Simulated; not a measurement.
With DFT-PBEsol with PAW potentials, HfRh in the CsCl type structure (Pm-3m) relaxes to a = 3.232 Å. Against the elements it lies at -0.82 eV/atom, with no fitted shifts.

Electronic character: metallic (no gap). Gap from PBEsol with spin–orbit coupling: none (metallic).

The bulk modulus is 192 GPa. The relaxed-ion elastic constants in GPa are C11 = 200, C12 = 190, C44 = 60.1. Bader charges are Rh -1.45, Hf +1.45 e.

Measured, for comparison: ΔH_f (eV/atom) -0.99 [room temperature; 298 K; as given in Amanda Wang, Ryan Kingsbury, Matthew McDermott et al., Scientific Reports (2021), doi:10.1038/s41598-021-94550-5] against -0.82. The calculation is for a static lattice.

The workflow started from an entry of the Crystallography Open Database (COD). Its standing as an ambient phase is unchecked. Symmetry was held in the PBEsol relaxation; its stability against distortions is not shown here. The run is not spin-polarised. As this level gives no gap, shear constants depend on the k-mesh and smearing (Fermi–Dirac, 0.1 eV here). The references are the lowest solids computed at this level, not always the standard phases. Spin–orbit coupling is left out wherever it is not named.

Potentials: the later of the program's two PAW sets.
